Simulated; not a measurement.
Relaxed-ion elastic tensor of InSb (zinc blende, F-43m) in GPa (Voigt order), plane-wave PAW LDA; density 5.86 g/cm³, 33.54 Å³ per atom.

```tsv
	1	2	3	4	5	6
1	66.0	36.6	36.6	0.0	0.0	0.0
2	36.6	66.0	36.6	0.0	0.0	0.0
3	36.6	36.6	66.0	0.0	0.0	0.0
4	0.0	0.0	0.0	29.1	0.0	0.0
5	0.0	0.0	0.0	0.0	29.1	0.0
6	0.0	0.0	0.0	0.0	0.0	29.1
```

Task: Is the crystal mechanically stable?

Result: Yes: the smallest eigenvalue of C is 29.1 GPa.

Task: Work out the Voigt, Reuss and Hill averages.

Result: K_V = 46.4, K_R = 46.4, K_H = 46.4; G_V = 23.4, G_R = 20.9, G_H = 22.1 GPa.

Task: Give Young's modulus, Poisson's ratio, Pugh's ratio and the universal anisotropy index.

Result: E = 9KG/(3K + G) = 57.3 GPa; ν = 0.29; K/G = 2.10 (ductile by the Pugh limit of 1.75); A_U = 5G_V/G_R + K_V/K_R − 6 = 0.58.

Task: Estimate the sound speeds and the Debye temperature.

Result: v_l = √((K + 4G/3)/ρ) = 3600 m/s, v_t = √(G/ρ) = 1940 m/s, mean 2170 m/s; Θ = (h/k)(3n/4πV)^(1/3) v_m = 200 K.

Task: Give the Zener ratio and Young's modulus along [100], [110] and [111].

Result: A = 2C44/(C11 − C12) = 1.98; 1/E = S11 − 2(S11 − S12 − S44/2)Γ with Γ = 0, 1/4, 1/3 gives 39.9, 60.1, 72.3 GPa.

Task: Solve the Christoffel equation for the three sound speeds along [100], [110], [111].

Result: Eigenvalues of C_ijkl n_j n_l equal ρv². In km/s, slowest first: [100] 2.23, 2.23, 3.36; [110] 1.58, 2.23, 3.71; [111] 1.82, 1.82, 3.82.

The cell was relaxed with LDA under the symmetry of its start. The measured gap is 0.26 eV (E0, Γ; static lattice; as given in arXiv:2302.06325), which this level misses. As this level gives no gap, shear constants depend on the k-mesh and smearing (Fermi–Dirac, 0.1 eV here). Spin–orbit coupling is left out wherever it is not named.

Potentials: the earlier of the program's two PAW sets. The files were generated under PBE; for other functionals the program regenerates the frozen cores, and for LDA and PBEsol the local potential too.
